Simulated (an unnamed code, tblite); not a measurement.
# The cluster Cd2O2: spin states and exact exchange, part 2 of 2

Aim: set other spin states of the cluster Cd2O2 against its singlet, on many levels of theory.

unnamed code, Gaussian basis; as each input shows.

### 20 Quintet, PBE0-D4/def2-TZVP

The input, in.yaml:

```yaml
crystal:
  periodic: [false, false, false]
  atoms:
    - {symbol: Cd, position_ang: [-0.156571, -1.890554, -1.074771]}
    - {symbol: Cd, position_ang: [-0.994042, 1.819136, -0.675431]}
    - {symbol: O, position_ang: [0.715082, -0.583405, 0.808547]}
    - {symbol: O, position_ang: [0.435530, 0.654823, 0.941666]}
basis:
  gaussian: {orbitals: def2-TZVP, initial_orbitals: start.molden}
magnetization: {spin_polarized: true, initial_magnetization: 4}
hamiltonian: {xc: pbe0, dispersion: d4}
scf: {omitted_lower_state_checks: [starts]}
output: {orbitals: {seedname: orbitals}}
```

Run with:

```sh
> dft run in.yaml --threads 4 --pin off --events-out ev --progress --plain --max-ram 3916MiB
```

The log of the run, cut to the lines that bear on the results:

```text
Functional definition: PBE0
  name "PBE0"
  cite "Adamo & Barone, J. Chem. Phys. 110, 6158 (1999) doi:10.1063/1.478522"
  cite "Perdew, Burke & Ernzerhof, Phys. Rev. Lett. 77, 3865 (1996) doi:10.1103/PhysRevLett.77.3865"
  parent pbe
[...]
1142 factors; their error is unknown
[...]
mean field -13215.16711962 eV, -485.6484340840 hartree, gradient 1.1e-5 eV, S^2 6.017998; 0 other end points of the search recorded, 0 dependent functions left out
reference -13215.16715087 eV, -485.6484352326 hartree; 30, 26 occupied and 112, 116 virtual orbitals, 1142 factors
Total energy: -13215.29986163 eV, -485.6533122628 hartree
Checks for a lower state left out: starts
```

Wall time 6 s (4 threads of Arm Neoverse V1, shared host); peak memory 0.64 GiB.

Report: HOMO -3.22 eV, LUMO -4.77 eV (over both spins; with the spin held, an empty level of the minority spin lies below the top filled one); ⟨S²⟩ 6.018 (pure: 6.00).

### 21 Quintet, PBE-D4/def2-TZVP

in.yaml, as its differences from that of step 20:

```diff
@@ -10,3 +10,3 @@
 magnetization: {spin_polarized: true, initial_magnetization: 4}
-hamiltonian: {xc: pbe0, dispersion: d4}
+hamiltonian: {xc: pbe, dispersion: d4}
 scf: {omitted_lower_state_checks: [starts]}
```

The command is unchanged.

The log of the run, cut to the lines that bear on the results:

```text
Functional definition: PBE
  name "PBE"
  cite "Perdew, Burke & Ernzerhof, Phys. Rev. Lett. 77, 3865 (1996) doi:10.1103/PhysRevLett.77.3865"
  parent pbe
[...]
1040 factors; their error is unknown
[...]
mean field -13216.37767929 eV, -485.6929213314 hartree, gradient 7.0e-6 eV, S^2 6.007018; 0 other end points of the search recorded, 0 dependent functions left out
reference -13216.37772088 eV, -485.6929228596 hartree; 30, 26 occupied and 112, 116 virtual orbitals, 1040 factors
Total energy: -13216.53102789 eV, -485.6985567884 hartree
Checks for a lower state left out: starts
```

It took 2.4 s on 4 threads of Arm Neoverse V1, shared host.

From the report: HOMO -2.54 eV, LUMO -5.70 eV (over both spins; with the spin held, an empty level of the minority spin lies below the top filled one); ⟨S²⟩ 6.007 (pure: 6.00).

### 22 Quintet, r2SCAN-D4/def2-TZVP

in.yaml, as its differences from that of step 21:

```diff
@@ -10,3 +10,3 @@
 magnetization: {spin_polarized: true, initial_magnetization: 4}
-hamiltonian: {xc: pbe, dispersion: d4}
+hamiltonian: {xc: r2scan, dispersion: d4}
 scf: {omitted_lower_state_checks: [starts]}
```

Launched as before.

The log of the run, cut to the lines that bear on the results:

```text
Functional definition: r2SCAN
  name "r2SCAN"
  cite "Furness, Kaplan, Ning, Perdew & Sun, J. Phys. Chem. Lett. 11, 8208 (2020) doi:10.1021/acs.jpclett.0c02405"
  cite "Furness, Kaplan, Ning, Perdew & Sun, J. Phys. Chem. Lett. 11, 9248 (2020) doi:10.1021/acs.jpclett.0c03077"
  parent r2scan
[...]
1040 factors; their error is unknown
[...]
mean field -13221.23809384 eV, -485.8715382717 hartree, gradient 1.0e-5 eV, S^2 6.017977; 0 other end points of the search recorded, 0 dependent functions left out
reference -13221.23811351 eV, -485.8715389943 hartree; 30, 26 occupied and 112, 116 virtual orbitals, 1040 factors
Total energy: -13221.27083412 eV, -485.8727414547 hartree
Checks for a lower state left out: starts
```

Run time: 5 s. Hardware: 4 threads of Arm Neoverse V1, shared host.

From the report: HOMO -2.84 eV, LUMO -5.33 eV (over both spins; with the spin held, an empty level of the minority spin lies below the top filled one); ⟨S²⟩ 6.018 (pure: 6.00).

### 23 Quintet, r2SCANh-D4/def2-TZVP

in.yaml, as its differences from that of step 22:

```diff
@@ -10,3 +10,3 @@
 magnetization: {spin_polarized: true, initial_magnetization: 4}
-hamiltonian: {xc: r2scan, dispersion: d4}
+hamiltonian: {xc: {name: r2SCANh}, dispersion: d4}
 scf: {omitted_lower_state_checks: [starts]}
```

The command is unchanged.

The log of the run, cut to the lines that bear on the results:

```text
Functional definition: r2SCANh
  name "r2SCANh"
  cite "Bursch, Neugebauer, Ehlert & Grimme, J. Chem. Phys. 156, 134105 (2022) doi:10.1063/5.0086040"
  cite "Furness, Kaplan, Ning, Perdew & Sun, J. Phys. Chem. Lett. 11, 8208 (2020) doi:10.1021/acs.jpclett.0c02405"
  cite "Furness, Kaplan, Ning, Perdew & Sun, J. Phys. Chem. Lett. 11, 9248 (2020) doi:10.1021/acs.jpclett.0c03077"
  parent r2scan
[...]
1040 factors; their error is unknown
[...]
mean field -13220.00344177 eV, -485.8261656448 hartree, gradient 7.7e-6 eV, S^2 6.022070; 0 other end points of the search recorded, 0 dependent functions left out
reference -13220.00345959 eV, -485.8261662998 hartree; 30, 26 occupied and 112, 116 virtual orbitals, 1040 factors
Total energy: -13220.04022752 eV, -485.8275174963 hartree
Checks for a lower state left out: starts
```

Wall time 12 s (4 threads of Arm Neoverse V1, shared host); peak memory 0.7 GiB.

Report: HOMO -3.08 eV, LUMO -5.01 eV (over both spins; with the spin held, an empty level of the minority spin lies below the top filled one); ⟨S²⟩ 6.022 (pure: 6.00).

### 24 Quintet, B97M-V/def2-TZVP

in.yaml, as its differences from that of step 23:

```diff
@@ -10,3 +10,3 @@
 magnetization: {spin_polarized: true, initial_magnetization: 4}
-hamiltonian: {xc: {name: r2SCANh}, dispersion: d4}
+hamiltonian: {xc: {name: B97M-V}}
 scf: {omitted_lower_state_checks: [starts]}
```

Launched as before.

The log of the run, cut to the lines that bear on the results:

```text
Functional definition: B97M-V
  name "B97M-V"
  cite "Mardirossian & Head-Gordon, J. Chem. Phys. 142, 074111 (2015) doi:10.1063/1.4907719"
  cite "Becke, J. Chem. Phys. 107, 8554 (1997) doi:10.1063/1.475007"
  cite "Vydrov & Van Voorhis, J. Chem. Phys. 133, 244103 (2010) doi:10.1063/1.3521275"
  # Of w^i u^j: cxij and so on, Table III.
[...]
  gx(w, u) = cx00 + cx01*u + cx02*u^2 + (cx10 + cx11*u)*w
[...]
      + integral(e_c_pw_mod_opposite_spin*gos(b97_w_opposite, b97_u_opposite)) + vv10(b, c)
[...]
1040 factors; their error is unknown
[...]
mean field -13218.15981263 eV, -485.7584135238 hartree, gradient 8.1e-6 eV, S^2 6.010311; 0 other end points of the search recorded, 0 dependent functions left out
reference -13218.15987274 eV, -485.7584157326 hartree; 30, 26 occupied and 112, 116 virtual orbitals, 1040 factors
Total energy: -13218.15987274 eV, -485.7584157326 hartree
Checks for a lower state left out: starts
```

It took 8.5 s on 4 threads of Arm Neoverse V1, shared host.

Report: HOMO -2.32 eV, LUMO -5.77 eV (over both spins; with the spin held, an empty level of the minority spin lies below the top filled one); ⟨S²⟩ 6.010 (pure: 6.00).

### 25 Quintet, r2SCAN0-D4/def2-TZVP

in.yaml, as its differences from that of step 24:

```diff
@@ -10,3 +10,3 @@
 magnetization: {spin_polarized: true, initial_magnetization: 4}
-hamiltonian: {xc: {name: B97M-V}}
+hamiltonian: {xc: {name: r2SCAN0}, dispersion: d4}
 scf: {omitted_lower_state_checks: [starts]}
```

Same command.

The log of the run, cut to the lines that bear on the results:

```text
Functional definition: r2SCAN0
  name "r2SCAN0"
  cite "Bursch, Neugebauer, Ehlert & Grimme, J. Chem. Phys. 156, 134105 (2022) doi:10.1063/5.0086040"
  cite "Furness, Kaplan, Ning, Perdew & Sun, J. Phys. Chem. Lett. 11, 8208 (2020) doi:10.1021/acs.jpclett.0c02405"
  cite "Furness, Kaplan, Ning, Perdew & Sun, J. Phys. Chem. Lett. 11, 9248 (2020) doi:10.1021/acs.jpclett.0c03077"
  parent r2scan
[...]
1142 factors; their error is unknown
[...]
mean field -13218.21270801 eV, -485.7603573929 hartree, gradient 9.1e-6 eV, S^2 6.028352; 0 other end points of the search recorded, 0 dependent functions left out
reference -13218.21272311 eV, -485.7603579480 hartree; 30, 26 occupied and 112, 116 virtual orbitals, 1142 factors
Total energy: -13218.25442691 eV, -485.7618905344 hartree
Checks for a lower state left out: starts
```

Run time: 12 s. Hardware: 4 threads of Arm Neoverse V1, shared host; peak memory 0.71 GiB.

Report: HOMO -3.44 eV, LUMO -4.52 eV (over both spins; with the spin held, an empty level of the minority spin lies below the top filled one); ⟨S²⟩ 6.028 (pure: 6.00).

### 26 Quintet, HF/def2-TZVP

in.yaml, as its differences from that of step 25:

```diff
@@ -10,3 +10,3 @@
 magnetization: {spin_polarized: true, initial_magnetization: 4}
-hamiltonian: {xc: {name: r2SCAN0}, dispersion: d4}
+hamiltonian: {xc: hf}
 scf: {omitted_lower_state_checks: [starts]}
```

Same command.

The log of the run, cut to the lines that bear on the results:

```text
Functional definition: HF
  name "HF"
  cite "Fock, Z. Phys. 61, 126 (1930) doi:10.1007/BF01340294"
  parent pbe
[...]
1356 factors; their error is unknown
[...]
mean field -13152.06957494 eV, -483.3296420863 hartree, gradient 6.7e-6 eV, S^2 6.039538; 0 other end points of the search recorded, 0 dependent functions left out
reference -13152.06957494 eV, -483.3296420863 hartree; 30, 26 occupied and 112, 116 virtual orbitals, 1356 factors
Total energy: -13152.06957494 eV, -483.3296420863 hartree
Checks for a lower state left out: starts
```

Run time: 3.3 s. Hardware: 4 threads of Arm Neoverse V1, shared host; peak memory 0.6 GiB.

HOMO -5.00 eV, LUMO -0.89 eV (over both spins); ⟨S²⟩ 6.040 (pure: 6.00).

### 27 Quintet, LDA/def2-TZVP

in.yaml, as its differences from that of step 26:

```diff
@@ -10,3 +10,3 @@
 magnetization: {spin_polarized: true, initial_magnetization: 4}
-hamiltonian: {xc: hf}
+hamiltonian: {xc: lda}
 scf: {omitted_lower_state_checks: [starts]}
```

The command is unchanged.

The log of the run, cut to the lines that bear on the results:

```text
Functional definition: SPW92
  name "SPW92"
  cite "Dirac, Proc. Camb. Phil. Soc. 26, 376 (1930) doi:10.1017/S0305004100016108"
  cite "Slater, Phys. Rev. 81, 385 (1951) doi:10.1103/PhysRev.81.385"
  cite "Perdew & Wang, Phys. Rev. B 45, 13244 (1992) doi:10.1103/PhysRevB.45.13244"
[...]
1040 factors; their error is unknown
[...]
mean field -13175.09377633 eV, -484.1757658808 hartree, gradient 2.5e-6 eV, S^2 6.005332; 0 other end points of the search recorded, 0 dependent functions left out
reference -13175.09381019 eV, -484.1757671250 hartree; 30, 26 occupied and 112, 116 virtual orbitals, 1040 factors
Total energy: -13175.09381019 eV, -484.1757671250 hartree
Checks for a lower state left out: starts
```

Run time: 1.2 s. Hardware: 4 threads of Arm Neoverse V1, shared host.

HOMO -2.65 eV, LUMO -6.08 eV (over both spins; with the spin held, an empty level of the minority spin lies below the top filled one); ⟨S²⟩ 6.005 (pure: 6.00).

### 28 Quintet, RPA/def2-TZVP

in.yaml, as its differences from that of step 27:

```diff
@@ -10,4 +10,4 @@
 magnetization: {spin_polarized: true, initial_magnetization: 4}
-hamiltonian: {xc: lda}
+hamiltonian: {xc: pbe}
+correlation: {method: rpa}
 scf: {omitted_lower_state_checks: [starts]}
-output: {orbitals: {seedname: orbitals}}
```

Launched as before.

The log of the run, cut to the lines that bear on the results:

```text
Functional definition: PBE
  name "PBE"
  cite "Perdew, Burke & Ernzerhof, Phys. Rev. Lett. 77, 3865 (1996) doi:10.1103/PhysRevLett.77.3865"
  parent pbe
[...]
1171 factors; integrals over basis functions are off by at most 6.8e-4 eV
[...]
mean field -13216.37765882 eV, -485.6929205789 hartree, gradient 3.0e-6 eV, S^2 6.007018; 0 other end points of the search recorded, 0 dependent functions left out
2 core orbitals not correlated: weight in the atoms' cores, before any rotation towards them, 1.000 or more for the frozen orbitals, at most 0.000 for the correlated occupied ones
reference -13149.43874070 eV, -483.2329607110 hartree; 28, 24 occupied and 112, 116 virtual orbitals, 1171 factors
Total energy: -13203.08284886 eV, -485.2043453247 hartree
Checks for a lower state left out: starts
```

Run time: 4.8 s. Hardware: 4 threads of Arm Neoverse V1, shared host.

⟨S²⟩ 6.007 (pure: 6.00).

### 29 Quintet less singlet

The singlet's energies are those of its earlier runs, whose logs aren't repeated here.

```csv
level,quintet less singlet (eV),time
GFN1-xTB,+8.657,-
GFN2-xTB,+9.867,-
HF/def2-TZVP,-0.156,4.9 s
LDA/def2-TZVP†,+3.639,1.9 s
PBE-D4/def2-TZVP†,+3.142,3.7 s
r2SCAN-D4/def2-TZVP,+2.808,7.4 s
B97M-V/def2-TZVP,+3.297,13 s
r2SCANh-D4/def2-TZVP,+2.644,15 s
PBE0-D4/def2-TZVP,+2.670,7.5 s
r2SCAN0-D4/def2-TZVP,+2.390,15 s
```

Times add the two runs. † marks a level with a doubtful state (flagged, unstable, out of aufbau order, or strongly spin-contaminated); such levels are left out of the summary. Tight binding without a spin term can't rank spin states.

### 30 Broken-symmetry singlet at the fixed geometry, first pass, PBE0-D4/def2-SVP

The input, in.yaml:

```yaml
crystal:
  periodic: [false, false, false]
  atoms:
    - {symbol: Cd, position_ang: [-0.275918, -1.457390, -1.060331]}
    - {symbol: Cd, position_ang: [-0.911667, 1.394286, -0.741391]}
    - {symbol: O, position_ang: [0.738153, -0.615892, 0.828511]}
    - {symbol: O, position_ang: [0.449431, 0.678996, 0.973221]}
basis:
  gaussian: {orbitals: def2-SVP}
magnetization: {spin_polarized: true, initial_magnetization: 0}
hamiltonian: {xc: pbe0, dispersion: d4}
output: {orbitals: {seedname: orbitals}}
```

Same command.

The log of the run, cut to the lines that bear on the results:

```text
Functional definition: PBE0
  name "PBE0"
  cite "Adamo & Barone, J. Chem. Phys. 110, 6158 (1999) doi:10.1063/1.478522"
  cite "Perdew, Burke & Ernzerhof, Phys. Rev. Lett. 77, 3865 (1996) doi:10.1103/PhysRevLett.77.3865"
  parent pbe
[...]
916 factors; integrals over basis functions are off by at most 1.0e-3 eV
[...]
mean field -13211.06902405 eV, -485.4978318498 hartree, gradient 9.5e-6 eV, S^2 1.018789; 8 other end points of the search recorded, 0 dependent functions left out
reference -13211.06905323 eV, -485.4978329221 hartree; 28, 28 occupied and 62, 62 virtual orbitals, 916 factors
Total energy: -13211.16386299 eV, -485.5013171163 hartree
```

Run time: 15 s. Hardware: 4 threads of Arm Neoverse V1, shared host.

HOMO -5.28 eV, LUMO -3.38 eV (over both spins); ⟨S²⟩ 1.019 (pure: 0.00); the next solution that the search met lies 0.389 eV higher. Doubts: broken-symmetry state.

### 31 Broken-symmetry singlet at the fixed geometry, PBE0-D4/def2-TZVP

in.yaml, as its differences from that of step 30:

```diff
@@ -8,3 +8,3 @@
 basis:
-  gaussian: {orbitals: def2-SVP}
+  gaussian: {orbitals: def2-TZVP, initial_orbitals: start.molden}
 magnetization: {spin_polarized: true, initial_magnetization: 0}
```

Same command.

The log of the run, cut to the lines that bear on the results:

```text
Functional definition: PBE0
  name "PBE0"
  cite "Adamo & Barone, J. Chem. Phys. 110, 6158 (1999) doi:10.1063/1.478522"
  cite "Perdew, Burke & Ernzerhof, Phys. Rev. Lett. 77, 3865 (1996) doi:10.1103/PhysRevLett.77.3865"
  parent pbe
[...]
1142 factors; their error is unknown
[...]
mean field -13218.22646274 eV, -485.7608628698 hartree, gradient 7.5e-6 eV, S^2 1.021714; 9 other end points of the search recorded, 0 dependent functions left out
reference -13218.22649125 eV, -485.7608639176 hartree; 28, 28 occupied and 114, 114 virtual orbitals, 1142 factors
Total energy: -13218.32130100 eV, -485.7643481119 hartree
```

It took 24 s on 4 threads of Arm Neoverse V1, shared host; peak memory 0.65 GiB.

Report: HOMO -5.34 eV, LUMO -3.43 eV (over both spins); ⟨S²⟩ 1.022 (pure: 0.00); the next solution that the search met lies 0.352 eV higher. Doubts: broken-symmetry state.

### 32 Broken-symmetry singlet at the fixed geometry, PBE-D4/def2-TZVP

in.yaml, as its differences from that of step 31:

```diff
@@ -10,3 +10,4 @@
 magnetization: {spin_polarized: true, initial_magnetization: 0}
-hamiltonian: {xc: pbe0, dispersion: d4}
+hamiltonian: {xc: pbe, dispersion: d4}
+scf: {omitted_lower_state_checks: [starts]}
 output: {orbitals: {seedname: orbitals}}
```

Launched as before.

The log of the run, cut to the lines that bear on the results:

```text
Functional definition: PBE
  name "PBE"
  cite "Perdew, Burke & Ernzerhof, Phys. Rev. Lett. 77, 3865 (1996) doi:10.1103/PhysRevLett.77.3865"
  parent pbe
[...]
1040 factors; their error is unknown
[...]
mean field -13219.75787347 eV, -485.8171411762 hartree, gradient 9.1e-6 eV, S^2 0.680200; 0 other end points of the search recorded, 0 dependent functions left out
reference -13219.75791032 eV, -485.8171425307 hartree; 28, 28 occupied and 114, 114 virtual orbitals, 1040 factors
Total energy: -13219.87046642 eV, -485.8212788909 hartree
Checks for a lower state left out: starts
```

It took 6 s on 4 threads of Arm Neoverse V1, shared host.

From the report: HOMO -4.76 eV, LUMO -4.10 eV (over both spins); ⟨S²⟩ 0.680 (pure: 0.00). Doubts: broken-symmetry state.

### 33 Broken-symmetry singlet at the fixed geometry, r2SCAN-D4/def2-TZVP

in.yaml, as its differences from that of step 32:

```diff
@@ -10,3 +10,3 @@
 magnetization: {spin_polarized: true, initial_magnetization: 0}
-hamiltonian: {xc: pbe, dispersion: d4}
+hamiltonian: {xc: r2scan, dispersion: d4}
 scf: {omitted_lower_state_checks: [starts]}
```

Launched as before.

The log of the run, cut to the lines that bear on the results:

```text
Functional definition: r2SCAN
  name "r2SCAN"
  cite "Furness, Kaplan, Ning, Perdew & Sun, J. Phys. Chem. Lett. 11, 8208 (2020) doi:10.1021/acs.jpclett.0c02405"
  cite "Furness, Kaplan, Ning, Perdew & Sun, J. Phys. Chem. Lett. 11, 9248 (2020) doi:10.1021/acs.jpclett.0c03077"
  parent r2scan
[...]
1040 factors; their error is unknown
[...]
mean field -13224.31394702 eV, -485.9845737911 hartree, gradient 8.6e-6 eV, S^2 0.950599; 1 other end points of the search recorded, 0 dependent functions left out
reference -13224.31396588 eV, -485.9845744840 hartree; 28, 28 occupied and 114, 114 virtual orbitals, 1040 factors
Total energy: -13224.33653899 eV, -485.9854040308 hartree
Checks for a lower state left out: starts
```

Wall time 21 s (4 threads of Arm Neoverse V1, shared host).

From the report: HOMO -4.77 eV, LUMO -4.04 eV (over both spins); ⟨S²⟩ 0.951 (pure: 0.00); the next solution that the search met lies 0.002 eV higher. Doubts: broken-symmetry state.

### 34 Broken-symmetry singlet less singlet

The singlet's energies are those of its earlier runs, whose logs aren't repeated here.

```csv
level,broken-symmetry singlet less singlet (eV),time
PBE-D4/def2-TZVP†,-0.198,7.3 s
r2SCAN-D4/def2-TZVP,-0.258,23 s
PBE0-D4/def2-TZVP,-0.352,26 s
```

Times add the two runs; a level without a time comes out of a correlated run. † marks a level with a doubtful state (flagged, unstable, out of aufbau order, or strongly spin-contaminated); such levels are left out of the summary.

### 35 Outcome

This closing draws on all 2 parts.

```
                                      quantity                                      value
triplet less singlet, functionals in def2-TZVP  -1.085 (r2SCAN0-D4) to -0.624 eV (B97M-V)
quintet less singlet, functionals in def2-TZVP  +2.390 (r2SCAN0-D4) to +3.297 eV (B97M-V)
                       broken-symmetry singlet   ⟨S²⟩ up to 1.02, lowering up to 0.352 eV
```

In words: All functionals put the triplet below the singlet, over a spread of 0.461 eV. Among the global functionals, more exact exchange goes with a lower high-spin state. The triplet relaxed to other bonds than the singlet, so that splitting holds a change of structure too. All functionals put the quintet above the singlet, over a spread of 0.907 eV. The checks for a lower quintet were left out, so another state of that spin may lie lower. The quintet relaxed to other bonds than the singlet, so that splitting holds a change of structure too. Letting the spins differ lowers the singlet by up to 0.352 eV (⟨S²⟩ 1.02): the closed shell isn't stable on every level. These are electronic energies, without zero-point motion, entropy or surroundings.
